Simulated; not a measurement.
# BH3 (triplet): correlated methods under varied settings at distance B1–H3 = 1.059 Å

What do other methods and options give for BH3 (triplet) at this geometry, and how long do they take?

Program: an electronic-structure code, Gaussian basis. Level of theory: the settings change from run to run. These are calculated values, not measurements.

16 further runs of the same task are left out: 15 that didn't finish, 1 set aside as unsound or not needed.

## Step 1: The system

The geometry derives from a PBE0/def2-TZVP stationary point (not a proven minimum). One bond is set to the value named and the two fragments are kept rigid.

4 atoms, charge 0, spin multiplicity 3.

Atoms are counted from 1 here; the program's logs count them from 0.

Bond lengths: B1–H2 1.281 Å, B1–H3 1.059 Å, B1–H4 1.281 Å. Angles: H2–B1–H3 117.7°, H2–B1–H4 49.8°, H3–B1–H4 117.7°.

## Step 2: NEVPT2(6,6)/cc-pVDZ

in.yaml

```yaml
crystal:
  periodic: [false, false, false]
  atoms:
    - {symbol: B, position_ang: [-0.109220, 0.000008, 0.096402]}
    - {symbol: H, position_ang: [0.317090, 0.539087, -0.984537]}
    - {symbol: H, position_ang: [0.537379, -0.000042, 0.935086]}
    - {symbol: H, position_ang: [0.317007, -0.539134, -0.984538]}
basis:
  gaussian: {orbitals: cc-pVDZ, fitting: {mean_field: def2-universal-jkfit}, point_charges: [{charge: 0.50, position_ang: [3.607, 0.630, 0.325]}]}
magnetization: {spin_polarized: false, initial_magnetization: 2}
hamiltonian: {pseudopotentials: {relativity: scalar}}
correlation: {method: sc_nevpt2, electrons: valence, active_space: {window: {electrons: 6, orbitals: 6}, states: [{multiplicity: 3, weights: [0.5, 0.5]}]}}
```

On the command line:

```console
$ dft run in.yaml --threads 1 --pin off --events-out ev --progress --plain --max-ram 2393MiB
```

What it wrote:

```text
Functional definition: HF
  name "HF"
  cite "Fock, Z. Phys. 61, 126 (1930) doi:10.1007/BF01340294"
  parent pbe
  exchange = exact_x
  correlation = 0
129 factors; integrals over basis functions are off by at most 3.1e-1 eV
mean field evaluation 1: about -713.5271 eV, gradient 1.1e1 eV
mean field evaluation 2: about -714.3261 eV, gradient 2.6e0 eV
mean field evaluation 4: about -714.3951 eV, gradient 1.0e-1 eV
mean field -714.39521421 eV, -26.2535398878 hartree, gradient 1.1e-6 eV, S^2 2.000000; 0 other end points of the search recorded, 0 dependent functions left out
reference -714.39521421 eV, -26.2535398878 hartree; 5, 3 occupied and 24, 26 virtual orbitals, 129 factors
state -714.97096731 eV, -26.2746984240 hartree
state -709.20042261 eV, -26.0626348174 hartree
state -714.97096731 eV, -26.2746984240 hartree; corrected -716.75408085 eV, -26.3402266379 hartree
state -709.20042261 eV, -26.0626348174 hartree; corrected -710.85971574 eV, -26.1236127153 hartree
Total energy: -713.80689829 eV, -26.2319196766 hartree
Relativity: scalar
```

Run time: 0.3 s. Hardware: 1 thread of Arm Neoverse V2, shared host.

From the report: 400 determinants; active occupations (of the averaged states) 1.97, 1.50, 1.47, 1.00, 0.04, 0.02.

## Step 3: NEVPT2(6,8)/def2-mTZVP

in.yaml

```yaml
crystal:
  periodic: [false, false, false]
  atoms:
    - {symbol: B, position_ang: [-0.109220, 0.000008, 0.096402]}
    - {symbol: H, position_ang: [0.317090, 0.539087, -0.984537]}
    - {symbol: H, position_ang: [0.537379, -0.000042, 0.935086]}
    - {symbol: H, position_ang: [0.317007, -0.539134, -0.984538]}
basis:
  gaussian: {orbitals: def2-mTZVP}
magnetization: {spin_polarized: false, initial_magnetization: 2}
correlation: {method: sc_nevpt2, electrons: valence, active_space: {window: {electrons: 6, orbitals: 8}, states: [{multiplicity: 3, weights: [1, 1, 1, 1]}, {multiplicity: 5, weights: [1]}]}}
output: {forces: true}
```

The command is unchanged.

What it wrote, cut to the lines that bear on the results:

```text
Functional definition: HF
  name "HF"
  cite "Fock, Z. Phys. 61, 126 (1930) doi:10.1007/BF01340294"
  parent pbe
[...]
490 factors; integrals over basis functions are off by at most 1.9e-7 eV
[...]
mean field -714.20576370 eV, -26.2465777100 hartree, gradient 1.2e-6 eV, S^2 2.000000; 0 other end points of the search recorded, 0 dependent functions left out
reference -714.20576370 eV, -26.2465777100 hartree; 5, 3 occupied and 23, 25 virtual orbitals, 490 factors
state -715.22004230 eV, -26.2838517608 hartree
state -709.48994954 eV, -26.0732747362 hartree
state -708.84021344 eV, -26.0493973746 hartree
state -708.26676733 eV, -26.0283236189 hartree
state -715.22004230 eV, -26.2838517608 hartree; corrected -716.37151726 eV, -26.3261676851 hartree
state -709.48994954 eV, -26.0732747362 hartree; corrected -710.60210221 eV, -26.1141455929 hartree
state -708.84021344 eV, -26.0493973746 hartree; corrected -709.95247753 eV, -26.0902723261 hartree
state -708.26676733 eV, -26.0283236189 hartree; corrected -709.38664751 eV, -26.0694784565 hartree
state -704.30452256 eV, -25.8827138092 hartree
state -704.30452256 eV, -25.8827138092 hartree; corrected -705.35259028 eV, -25.9212295875 hartree
[...]
Total energy: -710.33306696 eV, -26.1042587296 hartree
Atom 0 at    -0.109220     0.000008     0.096402 Å, force    -4.637994     0.000359    -3.180464 eV/Å
Atom 1 at     0.317090     0.539087    -0.984537 Å, force     0.404407     1.062514    -0.637726 eV/Å
Atom 2 at     0.537379    -0.000042     0.935086 Å, force     3.829343    -0.000298     4.455918 eV/Å
Atom 3 at     0.317007    -0.539134    -0.984538 Å, force     0.404244    -1.062575    -0.637728 eV/Å
Dipole moment:     0.038427    -0.000003     0.219245 e Å
```

Wall time 9 s (1 thread of Arm Neoverse V2, shared host).

From the report: 1,560 determinants; active occupations (of the averaged states) 1.96, 1.59, 0.99, 0.80, 0.60, 0.03, 0.02, 0.01.

## Step 4: CCSD(T) on ROHF/6-31G*

in.yaml

```yaml
crystal:
  periodic: [false, false, false]
  atoms:
    - {symbol: B, position_ang: [-0.109220, 0.000008, 0.096402]}
    - {symbol: H, position_ang: [0.317090, 0.539087, -0.984537]}
    - {symbol: H, position_ang: [0.537379, -0.000042, 0.935086]}
    - {symbol: H, position_ang: [0.317007, -0.539134, -0.984538]}
basis:
  gaussian: {orbitals: "6-31G*"}
magnetization: {spin_polarized: false, initial_magnetization: 2}
correlation: {method: ccsd_t, electrons: valence}
accuracy: high
scf: {omitted_lower_state_checks: [cluster_reference]}
```

Same command.

What it wrote, cut to the lines that bear on the results:

```text
Functional definition: HF
  name "HF"
  cite "Fock, Z. Phys. 61, 126 (1930) doi:10.1007/BF01340294"
  parent pbe
[...]
417 factors; integrals over basis functions are off by at most 2.4e-9 eV
[...]
mean field -713.98814965 eV, -26.2385805412 hartree, gradient 2.1e-8 eV, S^2 2.000000; 0 other end points of the search recorded, 0 dependent functions left out
1 core orbitals not correlated: weight in the atoms' cores, before any rotation towards them, 1.000 or more for the frozen orbitals, at most 0.000 for the correlated occupied ones
reference -713.98814965 eV, -26.2385805412 hartree; 4, 2 occupied and 16, 18 virtual orbitals, 417 factors
second order -1.85075625 eV of doubles, -0.02879301 eV of singles
cycle   1  -2.23792133 eV  change   -3.6e-1 eV  update   4.3e-2
[...]
cycle  19  -2.37997234 eV  change   3.0e-10 eV  update  3.2e-10
perturbative correction -0.04166392 eV, -0.0015311208 hartree
Total energy: -716.40978592 eV, -26.3275740324 hartree
Checks for a lower state left out: cluster_reference
```

It took 0.27 s on 1 thread of Arm Neoverse V2, shared host.

From the report: correlation -2.4216 eV; T1 0.015; largest double amplitude 0.04.

## Step 5: CISD/cc-pVTZ

in.yaml: that of step 4 with these lines changed.

```diff
@@ -8,6 +8,4 @@
 basis:
-  gaussian: {orbitals: "6-31G*"}
+  gaussian: {orbitals: cc-pVTZ}
 magnetization: {spin_polarized: false, initial_magnetization: 2}
-correlation: {method: ccsd_t, electrons: valence}
-accuracy: high
-scf: {omitted_lower_state_checks: [cluster_reference]}
+correlation: {active_space: {ras: {orbitals: [3, 2, 67], electrons: 8, max_holes: 2, max_particles: 2}, fixed_orbitals: true}}
```

The command is unchanged.

What it wrote:

```text
Functional definition: HF
  name "HF"
  cite "Fock, Z. Phys. 61, 126 (1930) doi:10.1007/BF01340294"
  parent pbe
  exchange = exact_x
  correlation = 0
399 factors; integrals over basis functions are off by at most 1.5e-3 eV
mean field evaluation 1: about -713.6170 eV, gradient 1.1e1 eV
mean field evaluation 2: about -713.6196 eV, gradient 1.1e1 eV
mean field evaluation 4: about -714.5273 eV, gradient 6.6e-1 eV
mean field evaluation 8: about -714.5307 eV, gradient 6.2e-4 eV
mean field -714.53068977 eV, -26.2585185228 hartree, gradient 5.5e-6 eV, S^2 2.000000; 0 other end points of the search recorded, 0 dependent functions left out
reference -714.53068977 eV, -26.2585185228 hartree; 5, 3 occupied and 67, 69 virtual orbitals, 399 factors
state -718.24468607 eV, -26.3950053693 hartree
Total energy: -718.24468607 eV, -26.3950053693 hartree
```

Run time: 4.2 s. Hardware: 1 thread of Arm Neoverse V2, shared host.

From the report: 186,820 determinants.

## Step 6: CCSDT(Q)/B on ROHF/def2-SVPD

in.yaml: that of step 5 with these lines changed.

```diff
@@ -8,4 +8,5 @@
 basis:
-  gaussian: {orbitals: cc-pVTZ}
+  gaussian: {orbitals: def2-SVPD}
 magnetization: {spin_polarized: false, initial_magnetization: 2}
-correlation: {active_space: {ras: {orbitals: [3, 2, 67], electrons: 8, max_holes: 2, max_particles: 2}, fixed_orbitals: true}}
+correlation: {method: ccsdt_q_b, electrons: valence}
+output: {forces: true}
```

The command is unchanged.

What it wrote, cut to the lines that bear on the results:

```text
Functional definition: HF
  name "HF"
  cite "Fock, Z. Phys. 61, 126 (1930) doi:10.1007/BF01340294"
  parent pbe
[...]
737 factors; integrals over basis functions are off by at most 2.0e-7 eV
[...]
mean field -713.71148214 eV, -26.2284131977 hartree, gradient 1.7e-6 eV, S^2 2.000000; 0 other end points of the search recorded, 0 dependent functions left out
1 core orbitals not correlated: weight in the atoms' cores, before any rotation towards them, 1.000 or more for the frozen orbitals, at most 0.000 for the correlated occupied ones
reference -713.71148214 eV, -26.2284131977 hartree; 4, 2 occupied and 39, 41 virtual orbitals, 737 factors
second order -2.43210859 eV of doubles, -0.04737769 eV of singles
cycle   1  -2.90916492 eV  change   -4.3e-1 eV  update   4.7e-2
[...]
cycle  13  -3.12537244 eV  change   -1.9e-7 eV  update   3.2e-7
perturbative correction -0.00127102 eV, -0.0000467093 hartree
[...]
Total energy: -716.83812560 eV, -26.3433152256 hartree
Atom 0 at    -0.109220     0.000008     0.096402 Å, force    -3.048069     0.000237    -3.666709 eV/Å
Atom 1 at     0.317090     0.539087    -0.984537 Å, force     0.032309     0.039888    -0.139436 eV/Å
Atom 2 at     0.537379    -0.000042     0.935086 Å, force     2.983457    -0.000232     3.945581 eV/Å
Atom 3 at     0.317007    -0.539134    -0.984538 Å, force     0.032303    -0.039893    -0.139436 eV/Å
Dipole moment:     0.175859    -0.000013    -0.250963 e Å
```

Wall time 57 s (1 thread of Arm Neoverse V2, shared host); peak memory 1.2 GiB.

From the report: correlation -3.1266 eV; T1 0.016; largest double amplitude 0.02.

## Step 7: The runs in one table

```csv
level,correlated,functions,energy (eV),time
"NEVPT2(6,6)/cc-pVDZ (mean of several states, beside a point charge, relativity set)",valence,29,-713.8069,0.3 s
"NEVPT2(6,8)/def2-mTZVP (mean of several states)",valence,28,-710.3331,9 s
CCSD(T) on ROHF/6-31G*,valence,21,-716.4098,0.27 s
CISD/cc-pVTZ,all,72,-718.2447,4.2 s
CCSDT(Q)/B on ROHF/def2-SVPD,valence,44,-716.8381,57 s
```

## Step 8: Summary of results

| quantity | value |
| --- | --- |
| runs | 5 |
| quickest | CCSD(T) on ROHF/6-31G*, 0.27 s |
| slowest | CCSDT(Q)/B on ROHF/def2-SVPD, 57 s |

**Reading.** Total energies in different bases, with other cores or another treatment of relativity can't be set against each other. CCSDT(Q)/B on ROHF/def2-SVPD took 211 times as long as CCSD(T) on ROHF/6-31G*; the jobs differ in more than the method.
